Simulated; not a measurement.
CaSe (rock salt, Fm-3m), plane-wave PAW LDA, all energies at zero smearing, with the estimated change up to a 700 eV cutoff added, with one set of potentials and settings (totals compare only within such a set). Cell of 2 atoms (1 Ca, 1 Se): -7160.093 eV.

```csv
element,reference phase,E (eV/atom)
Ca,"Fm-3m, 1 atoms in the cell",-1772.6031
Se,"P3_121, 3 atoms in the cell",-5383.2604
```

Formation energy per atom, worked out: (-7160.093 − 1×(-1772.6031) − 1×(-5383.2604))/2 = -2.115 eV/atom (-204 kJ per mol of atoms), at 0 K, without zero-point energy or fitted corrections.

Measured, for comparison: ΔH_f (eV/atom) -1.91 [room temperature; 298 K; as given in Amanda Wang, Ryan Kingsbury, Matthew McDermott et al., Scientific Reports (2021), doi:10.1038/s41598-021-94550-5] against -2.11. The calculation is for a static lattice.

The cell was relaxed with LDA under the symmetry of its start; phonons on a q-mesh show no instability. The references are the lowest solids computed at this level, not always the standard phases.

Potentials: the later of the program's two PAW sets.
